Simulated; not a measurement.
**C3H4OS: single points with varied inputs**

Aim: run C3H4OS under a spread of inputs, and see what each costs and gives.

The runs use an electronic-structure code, Gaussian basis; the settings change from run to run.

## (1) The geometry

An earlier PBE0-D4 in a triple-zeta def2 set relaxation fixed the geometry.

SMILES `C=CSC=O`, 9 atoms, charge 0, spin multiplicity 1.

Atoms are counted from 1 here; the program's logs count them from 0.

Bond lengths: C1–C2 1.326 Å, C1–H6 1.083 Å, C1–H7 1.084 Å, C2–S3 1.744 Å, C2–H8 1.085 Å, S3–C4 1.762 Å, C4–O5 1.197 Å, C4–H9 1.104 Å. Angles: C2–C1–H6 120.0°, C2–C1–H7 122.7°, H6–C1–H7 117.4°, C1–C2–S3 123.2°, C1–C2–H8 123.3°, S3–C2–H8 113.5°, C2–S3–C4 100.5°, S3–C4–O5 126.5°, S3–C4–H9 110.0°, O5–C4–H9 123.5°.

## (2) B3LYP5/def2-TZVPP

Set apart from the defaults: atoms shaken by 0.08 Å, high accuracy.

Contents of in.yaml:

```yaml
crystal:
  periodic: [false, false, false]
  atoms:
    - {symbol: C, position_ang: [1.052166, 0.196594, 1.710785]}
    - {symbol: C, position_ang: [0.309574, 0.255583, 0.513386]}
    - {symbol: S, position_ang: [-0.507454, -1.017202, -0.278672]}
    - {symbol: C, position_ang: [-1.209121, -0.363929, -1.686354]}
    - {symbol: O, position_ang: [-0.774322, 0.832408, -2.158888]}
    - {symbol: H, position_ang: [1.378713, 0.925967, 2.100746]}
    - {symbol: H, position_ang: [0.925119, -0.785158, 2.259281]}
    - {symbol: H, position_ang: [0.349084, 1.194964, -0.246411]}
    - {symbol: H, position_ang: [-1.695944, -1.098678, -2.218600]}
basis:
  gaussian: {orbitals: def2-TZVPP}
hamiltonian: {xc: {name: B3LYP5}}
accuracy: high
output: {forces: true}
```

Started as:

```
$ dft run in.yaml --threads 2 --pin off --events-out ev --progress --plain --max-ram 4352MiB
```

Output, cut to the lines that bear on the results:

```text
Functional definition: B3LYP5
  name "B3LYP5"
  cite "Stephens, Devlin, Chabalowski & Frisch, J. Phys. Chem. 98, 11623 (1994) doi:10.1021/j100096a001"
  cite "Becke, Phys. Rev. A 38, 3098 (1988) doi:10.1103/PhysRevA.38.3098"
  cite "Lee, Yang & Parr, Phys. Rev. B 37, 785 (1988) doi:10.1103/PhysRevB.37.785"
  cite "Vosko, Wilk & Nusair, Can. J. Phys. 58, 1200 (1980) doi:10.1139/p80-159"
[...]
3881 factors; integrals over basis functions are off by at most 3.7e-8 eV
[...]
mean field -16053.59524716 eV, -589.9587438155 hartree, gradient 6.1e-8 eV, S^2 0.000000; 0 other end points of the search recorded, 0 dependent functions left out
[...]
reference -16053.59528781 eV, -589.9587453095 hartree; 23, 23 occupied and 199, 199 virtual orbitals, 3881 factors
Total energy: -16053.59528781 eV, -589.9587453095 hartree
Atom 0 at     1.052166     0.196594     1.710785 Å, force    -7.795741   -11.602296    -7.550572 eV/Å
Atom 1 at     0.309574     0.255583     0.513386 Å, force     2.781812     3.333816     0.246386 eV/Å
Atom 2 at    -0.507454    -1.017202    -0.278672 Å, force    -0.567136    -1.737656     1.276395 eV/Å
Atom 3 at    -1.209121    -0.363929    -1.686354 Å, force     5.134498     7.859034    -1.244613 eV/Å
Atom 4 at    -0.774322     0.832408    -2.158888 Å, force    -3.112669    -5.813311     1.906802 eV/Å
Atom 5 at     1.378713     0.925967     2.100746 Å, force     4.792147     9.773353     5.080963 eV/Å
Atom 6 at     0.925119    -0.785158     2.259281 Å, force     0.604656     1.393685    -0.372737 eV/Å
Atom 7 at     0.349084     1.194964    -0.246411 Å, force    -0.180158    -1.977189     2.155159 eV/Å
Atom 8 at    -1.695944    -1.098678    -2.218600 Å, force    -1.657410    -1.229435    -1.497784 eV/Å
Dipole moment:    -0.007186    -0.379180     0.361416 e Å
```

It took 32 s on 2 threads of Arm Neoverse V1, shared host; peak memory 1.3 GiB.

Largest force 15.887 eV/Å, dipole 2.52 D.

## (3) PBE0/def2-SVP

Options: multiplicity 3, coordinates scaled by 0.96, finite nuclei, high accuracy.

Contents of in.yaml:

```yaml
crystal:
  periodic: [false, false, false]
  atoms:
    - {symbol: C, position_ang: [0.925986, 0.120725, 1.599965]}
    - {symbol: C, position_ang: [0.358910, 0.205428, 0.463721]}
    - {symbol: S, position_ang: [-0.577044, -1.021339, -0.186494]}
    - {symbol: C, position_ang: [-1.027063, -0.319761, -1.658856]}
    - {symbol: O, position_ang: [-0.728734, 0.722852, -2.038856]}
    - {symbol: H, position_ang: [1.496440, 0.913756, 1.955998]}
    - {symbol: H, position_ang: [0.846444, -0.721409, 2.205990]}
    - {symbol: H, position_ang: [0.431586, 1.043173, -0.151340]}
    - {symbol: H, position_ang: [-1.641566, -0.987969, -2.206641]}
basis:
  gaussian: {orbitals: def2-SVP, nuclear_model: gaussian}
magnetization: {spin_polarized: true, initial_magnetization: 2}
hamiltonian: {xc: {name: PBE0}}
accuracy: high
```

Launched as before.

Output, cut to the lines that bear on the results:

```text
Functional definition: PBE0
  name "PBE0"
  cite "Adamo & Barone, J. Chem. Phys. 110, 6158 (1999) doi:10.1063/1.478522"
  cite "Perdew, Burke & Ernzerhof, Phys. Rev. Lett. 77, 3865 (1996) doi:10.1103/PhysRevLett.77.3865"
  parent pbe
[...]
2184 factors; integrals over basis functions are off by at most 7.7e-9 eV
[...]
mean field -16035.70508431 eV, -589.3012924571 hartree, gradient 9.4e-8 eV, S^2 2.006489; 2 other end points of the search recorded, 0 dependent functions left out
reference -16035.70508646 eV, -589.3012925362 hartree; 24, 22 occupied and 70, 72 virtual orbitals, 2184 factors
Total energy: -16035.70508646 eV, -589.3012925362 hartree
```

It took 13 s on 2 threads of Arm Neoverse V1, shared host; peak memory 0.53 GiB.

⟨S²⟩ 2.006.

## (4) B97/def2-TZVPD

Options: unrestricted orbitals, atoms shaken by 0.08 Å, a grid of angular degree 47, relativity set to scalar.

Contents of in.yaml:

```yaml
crystal:
  periodic: [false, false, false]
  atoms:
    - {symbol: C, position_ang: [1.054336, 0.138601, 1.789050]}
    - {symbol: C, position_ang: [0.370749, 0.314585, 0.556115]}
    - {symbol: S, position_ang: [-0.601260, -1.002441, -0.225369]}
    - {symbol: C, position_ang: [-1.087756, -0.469031, -1.692550]}
    - {symbol: O, position_ang: [-0.697351, 0.633023, -2.151361]}
    - {symbol: H, position_ang: [1.595322, 0.895622, 2.075477]}
    - {symbol: H, position_ang: [0.888289, -0.803836, 2.361858]}
    - {symbol: H, position_ang: [0.580472, 1.069552, -0.209180]}
    - {symbol: H, position_ang: [-1.785701, -0.979044, -2.165848]}
basis:
  gaussian: {orbitals: def2-TZVPD, final_grid: {core_spheres: 20, valence_spheres: 16, degree: 47}}
magnetization: {spin_polarized: true, initial_magnetization: 0}
hamiltonian: {xc: {name: B97}, pseudopotentials: {relativity: scalar}}
```

Launched as before.

Output, cut to the lines that bear on the results:

```text
Functional definition: B97
  name "B97"
  cite "Becke, J. Chem. Phys. 107, 8554 (1997) doi:10.1063/1.475007"
[...]
      + integral(e_c_pw_opposite_spin*poly(b97_u_opposite, cos0, cos1, cos2))
1206 factors; their error is unknown
[...]
mean field -16084.49876737 eV, -591.0944272359 hartree, gradient 2.0e-5 eV, S^2 0.000000; 0 other end points of the search recorded, 0 dependent functions left out
reference -16084.49880318 eV, -591.0944285521 hartree; 23, 23 occupied and 210, 210 virtual orbitals, 1206 factors
Total energy: -16084.49880318 eV, -591.0944285521 hartree
Relativity: scalar
```

It took 18 s on 2 threads of Arm Neoverse V1, shared host; peak memory 0.76 GiB.

⟨S²⟩ 0.000.

## (5) B97M-V/6-31++G**

Options: multiplicity 3, relativity set to scalar.

Contents of in.yaml:

```yaml
crystal:
  periodic: [false, false, false]
  atoms:
    - {symbol: C, position_ang: [0.964569, 0.125755, 1.666630]}
    - {symbol: C, position_ang: [0.373865, 0.213988, 0.483043]}
    - {symbol: S, position_ang: [-0.601087, -1.063895, -0.194264]}
    - {symbol: C, position_ang: [-1.069858, -0.333084, -1.727975]}
    - {symbol: O, position_ang: [-0.759098, 0.752971, -2.123808]}
    - {symbol: H, position_ang: [1.558792, 0.951829, 2.037498]}
    - {symbol: H, position_ang: [0.881713, -0.751468, 2.297906]}
    - {symbol: H, position_ang: [0.449568, 1.086639, -0.157646]}
    - {symbol: H, position_ang: [-1.709964, -1.029134, -2.298584]}
basis:
  gaussian: {orbitals: "6-31++G**"}
magnetization: {spin_polarized: true, initial_magnetization: 2}
hamiltonian: {xc: {name: B97M-V}, pseudopotentials: {relativity: scalar}}
```

Same command.

Output, cut to the lines that bear on the results:

```text
Functional definition: B97M-V
  name "B97M-V"
  cite "Mardirossian & Head-Gordon, J. Chem. Phys. 142, 074111 (2015) doi:10.1063/1.4907719"
  cite "Becke, J. Chem. Phys. 107, 8554 (1997) doi:10.1063/1.475007"
  cite "Vydrov & Van Voorhis, J. Chem. Phys. 133, 244103 (2010) doi:10.1063/1.3521275"
  # Of w^i u^j: cxij and so on, Table III.
[...]
  gx(w, u) = cx00 + cx01*u + cx02*u^2 + (cx10 + cx11*u)*w
  gss(w, u) = css00 + css02*u^2 + css10*w + (css32*w^3 + css42*w^4)*u^2
  gos(w, u) = cos00 + cos01*u + cos03*u^3 + cos10*w + cos32*w^3*u^2
[...]
      + integral(e_c_pw_mod_opposite_spin*gos(b97_w_opposite, b97_u_opposite)) + vv10(b, c)
1219 factors; their error is unknown
[...]
mean field -16079.21194555 eV, -590.9001401176 hartree, gradient 7.0e-5 eV, S^2 2.006969; 6 other end points of the search recorded, 0 dependent functions left out
reference -16079.21205468 eV, -590.9001441282 hartree; 24, 22 occupied and 99, 101 virtual orbitals, 1219 factors
Total energy: -16079.21205468 eV, -590.9001441282 hartree
Relativity: scalar
```

Run time: 37 s. Hardware: 2 threads of Arm Neoverse V1, shared host.

⟨S²⟩ 2.007.

## (6) BHLYP/aug-cc-pVTZ

This run has D3(BJ) with three-body dispersion, the search for lower states set to off.

Changes to in.yaml since step 5:

```diff
@@ -13,4 +13,5 @@
 basis:
-  gaussian: {orbitals: "6-31++G**"}
-magnetization: {spin_polarized: true, initial_magnetization: 2}
-hamiltonian: {xc: {name: B97M-V}, pseudopotentials: {relativity: scalar}}
+  gaussian: {orbitals: aug-cc-pVTZ}
+hamiltonian: {xc: {name: BHLYP}, dispersion: d3bjatm}
+scf: {lower_state_search: off}
+output: {forces: true}
```

The command is unchanged.

Output, cut to the lines that bear on the results:

```text
Functional definition: BHLYP
  name "BHLYP"
  cite "Becke, J. Chem. Phys. 98, 1372 (1993) doi:10.1063/1.464304"
  cite "Becke, Phys. Rev. A 38, 3098 (1988) doi:10.1103/PhysRevA.38.3098"
  cite "Lee, Yang & Parr, Phys. Rev. B 37, 785 (1988) doi:10.1103/PhysRevB.37.785"
[...]
1550 factors; their error is unknown
[...]
mean field -16056.94831706 eV, -590.0819668616 hartree, gradient 5.5e-6 eV, S^2 0.000000; 0 other end points of the search recorded, 0 dependent functions left out
[...]
reference -16056.94852350 eV, -590.0819744478 hartree; 23, 23 occupied and 303, 303 virtual orbitals, 1550 factors
Total energy: -16057.22803836 eV, -590.0922464298 hartree
Atom 0 at     0.964569     0.125755     1.666630 Å, force    -0.102919     0.051130    -0.237840 eV/Å
Atom 1 at     0.373865     0.213988     0.483043 Å, force     0.391094     0.393967     0.376623 eV/Å
Atom 2 at    -0.601087    -1.063895    -0.194264 Å, force    -0.093772    -0.039931    -0.137814 eV/Å
Atom 3 at    -1.069858    -0.333084    -1.727975 Å, force     0.001912     0.463774    -0.414209 eV/Å
Atom 4 at    -0.759098     0.752971    -2.123808 Å, force    -0.246317    -0.854357     0.309297 eV/Å
Atom 5 at     1.558792     0.951829     2.037498 Å, force    -0.197905    -0.276815    -0.122070 eV/Å
Atom 6 at     0.881713    -0.751468     2.297906 Å, force     0.019698     0.281659    -0.215747 eV/Å
Atom 7 at     0.449568     1.086639    -0.157646 Å, force    -0.001203    -0.314520     0.279523 eV/Å
Atom 8 at    -1.709964    -1.029134    -2.298584 Å, force     0.229412     0.295094     0.162236 eV/Å
Dipole moment:     0.005000    -0.260010     0.243744 e Å
Checks for a lower state left out: stability, starts, cluster_reference, orbital_swaps, neighbouring_geometries, increment
```

Run time: 18 s. Hardware: 2 threads of Arm Neoverse V1, shared host; peak memory 1.2 GiB.

Largest force 0.941 eV/Å, dipole 1.71 D.

(Part 1 of 2 ends here.)
